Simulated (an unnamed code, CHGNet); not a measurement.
For rock-salt MgSe, the machine-learned potential CHGNet-r²SCAN (trained on r²SCAN data) gives:

* **lattice constant a**: 5.463 Å
* **enthalpy of formation**: -1.472 eV/atom

Question: What does PBE0 (unnamed code, PAW) give for the same quantities?

Answer: 
- lattice constant a: 5.466 Å (grows by 0.1 %)
- formation enthalpy: -1.415 eV/atom (moves by +0.057 eV/atom)

For comparison: lattice constant a 5.46 Å (measured, room temperature, not corrected to a static lattice; as tabulated in Lucero et al. (2012), arXiv:1111.4515); formation enthalpy -1.52 eV/atom (measured, 298 K, no zero-point or thermal correction; as tabulated in Zhang et al. (2018), doi:10.1038/s41524-018-0065-z).

Changes are worked out from the printed values.

Unless a cell is named, each level is at its own relaxed cell (CHGNet-r²SCAN 20.38, PBE0 20.42 Å³/atom).

The unnamed code's density-functional and Hartree–Fock values are scalar-relativistic unless marked +SOC, with PAW data made under PBE.
